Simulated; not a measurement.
Na₂S (anti-fluorite, Fm-3m), PBEsol (plane waves, PAW), all energies at zero smearing, with the estimated change up to a 700 eV cutoff added, with one set of potentials and settings (totals compare only within such a set). Cell of 3 atoms (2 Na, 1 S): -3839.847 eV.

```
element                reference phase  E (eV/atom)
-------  -----------------------------  -----------
Na       P6_3/mmc, 2 atoms in the cell   -1475.8697
S           Fddd, 32 atoms in the cell    -884.8920
```

Formation energy per atom, worked out: (-3839.847 − 2×(-1475.8697) − 1×(-884.8920))/3 = -1.072 eV/atom (-103 kJ per mol of atoms), at 0 K, without zero-point energy or fitted corrections.

Measured, for comparison: ΔH_f (eV/atom) -1.26 [room temperature; 298 K; as given in Yubo Zhang, Daniil A. Kitchaev, Julia Yang et al., npj Computational Materials (2018), doi:10.1038/s41524-018-0065-z] against -1.07. The calculation is for a static lattice.

Symmetry was held in the PBEsol relaxation. The references are the lowest solids computed at this level, not always the standard phases.

Potentials: the later of the program's two PAW sets.
